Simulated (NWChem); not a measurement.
# SO2 (SMILES O=S=O): B3LYP/6-31G(d) (Cartesian functions)

Aim: the vertical ionisation energy of SO2 at B3LYP/6-31G* (Cartesian functions), from 2 runs. 

Program for the calculation: NWChem 7.3.0.

10 further runs of the same task are left out: 8 that didn't finish, 2 set aside as unsound or not needed. Runs told in other sessions of the task aren't counted.

**The experiment to reproduce.**

From NIST CCCBDB, for the gas: vertical ionisation energy 12.5 eV; dipole moment 1.63 D.

How close the calculation comes is told below.

### 1 The molecule

The species is SO2 (3 atoms), meant as a singlet with charge 0. As SMILES, `O=S=O`. Geometry: relaxed at PBE0-D4/def2-TZVP.

Bond lengths: O1–S2 1.431 Å, S2–O3 1.431 Å. Angles: O1–S2–O3 118.9°.

### 2 Energy and forces at B3LYP/6-31G(d) (Cartesian functions)

o2s.nw

```
start o2s
title "O2S gradient"
memory stack 880 mb heap 220 mb global 1100 mb

geometry units angstrom noautosym nocenter noautoz
  O    -0.974420    0.645900   -0.459510
  S     0.269520    0.357380    0.186790
  O     0.704900   -1.003280    0.272720
end

basis cartesian
  * library 6-31G*
end

dft
  xc b3lyp
  grid xfine
  convergence energy 1e-08
  maxiter 100
  mulliken
end

task dft gradient
```

Started as:

```bash
$ nwchem o2s.nw > o2s.out
```

What it wrote, shortened:

```text
[...]
          Wavefunction type:  closed shell.
          No. of atoms     :     3
          No. of electrons :    32
[...]
          Charge           :     0
          Spin multiplicity:     1
[...]
          AO basis - number of functions:    49
[...]
              XC Information
              --------------
                         B3LYP Method XC Potential
                     Hartree-Fock (Exact) Exchange  0.200
                        Slater Exchange Functional  0.800 local
                    Becke 1988 Exchange Functional  0.720 non-local
              Lee-Yang-Parr Correlation Functional  0.810
                  VWN I RPA Correlation Functional  0.190 local
[...]
 d= 0,ls=0.0,diis     1   -548.4579880119 -6.57D+02  4.11D-02  1.17D+00     1.6
[...]
 d= 0,ls=0.0,diis     8   -548.5849523277  7.38D-10  1.91D-06  2.75D-08     9.9
         Total DFT energy =     -548.584952327693
      One electron energy =     -970.752951540932
           Coulomb energy =      356.658216292798
    Exchange-Corr. energy =      -42.884046764827
 Nuclear repulsion energy =      108.393829685268
[...]
      Total Density - Mulliken Population Analysis
     ---------------------------------------------
    Atom       Charge   Shell Charges
 -----------   ------   -------------------------------------------------------
    1 O    8     8.40   1.99  0.94  2.84  0.94  1.65  0.03
    2 S   16    15.21   2.00  1.99  5.97  1.46  2.54  0.50  0.42  0.33
    3 O    8     8.40   1.99  0.94  2.84  0.94  1.65  0.03
[...]
  wavefunction    = closed shell
                         DFT ENERGY GRADIENTS
    atom               coordinates                        gradient
                 x          y          z           x          y          z
   1 O      -1.841387   1.220574  -0.868348    0.036929  -0.010189   0.019006
   2 S       0.509319   0.675350   0.352982   -0.022597  -0.029965  -0.015661
   3 O       1.332068  -1.895924   0.515366   -0.014332   0.040153  -0.003345
[...]
```

Run time: 13 s. Hardware: 1 thread of AMD EPYC, shared host; peak memory 0.13 GiB.

### 3 The doublet cation: a single-point energy at UB3LYP/6-31G(d) (Cartesian functions)

test.nw

```
start test
memory total 2200 mb
charge 1

geometry units angstrom noautosym nocenter noautoz
 O    -0.974420    0.645900   -0.459510
 S     0.269520    0.357380    0.186790
 O     0.704900   -1.003280    0.272720
end

basis
 * library 6-31G*
end

dft
 xc b3lyp
 mult 2
 grid xfine
 convergence energy 1e-08
 iterations 100
 mulliken
end

task dft energy
```

Started as:

```bash
$ nwchem test.nw > test.out
```

What it wrote, shortened:

```text
[...]
          Wavefunction type:  spin polarized.
          No. of atoms     :     3
          No. of electrons :    31
[...]
          Charge           :     1
          Spin multiplicity:     2
[...]
          AO basis - number of functions:    49
[...]
              XC Information
              --------------
                         B3LYP Method XC Potential
                     Hartree-Fock (Exact) Exchange  0.200
                        Slater Exchange Functional  0.800 local
                    Becke 1988 Exchange Functional  0.720 non-local
              Lee-Yang-Parr Correlation Functional  0.810
                  VWN I RPA Correlation Functional  0.190 local
[...]
 d= 0,ls=0.0,diis     1   -548.0136930556 -6.56D+02  1.70D-02  3.95D-01     2.4
[...]
 d= 0,ls=0.0,diis    12   -548.1363742059 -2.26D-09  1.99D-07  1.55D-11    22.4
[...]
         Total DFT energy =     -548.136374205905
      One electron energy =     -959.607287946448
           Coulomb energy =      345.536423598505
    Exchange-Corr. energy =      -42.459339543230
 Nuclear repulsion energy =      108.393829685268
[...]
      Total Density - Mulliken Population Analysis
     ---------------------------------------------
    Atom       Charge   Shell Charges
 -----------   ------   -------------------------------------------------------
    1 O    8     8.12   1.99  0.99  2.76  0.92  1.41  0.04
    2 S   16    14.77   2.00  1.99  5.97  1.51  2.54  0.23  0.25  0.28
    3 O    8     8.12   1.99  0.99  2.76  0.92  1.41  0.04
[...]
      <S2> =      0.7580 (Exact =     0.7500)
[...]
```

Run time: 23 s. Hardware: 1 thread of AMD EPYC, shared host; peak memory 0.12 GiB.

### 4 Summary of results

At B3LYP/6-31G* (Cartesian functions):

| quantity | value |
| --- | --- |
| singlet SO2: total energy | -548.58495 Eh |
| singlet SO2: dipole moment | 1.71 D |
| singlet SO2: HOMO energy | -8.97 eV |
| singlet SO2: LUMO energy | -3.34 eV |
| singlet SO2: HOMO–LUMO gap | 5.64 eV |
| singlet SO2: largest force on an atom | 2.199 eV/Å |
| doublet cation: total energy | -548.13637 Eh |
| doublet cation: HOMO energy (highest over α and β) | -18.30 eV |
| doublet cation: LUMO energy (lowest over α and β) | -15.45 eV |
| doublet cation: ⟨S²⟩ | 0.758 |
| vertical ionisation energy (to the doublet cation) | 12.206 eV |

The vertical ionisation energy comes to 12.21 eV (1178 kJ/mol). The largest force (singlet SO2) is 2.20 eV/Å: the shape isn't a stationary point for this species at this level. The negative HOMO energy of the first species, 8.97 eV, lies 3.23 eV below that difference. The measured vertical value is 12.50 eV (NIST CCCBDB): this level is 0.29 eV (2.3 %) too low. Mulliken charges (singlet SO2) run from -0.40 on O1 to +0.79 on S2; they depend strongly on the basis. At B3LYP/6-31G*: The measured dipole moment is 1.63 D (NIST CCCBDB); the computed value is 0.08 D (5 %) too high.
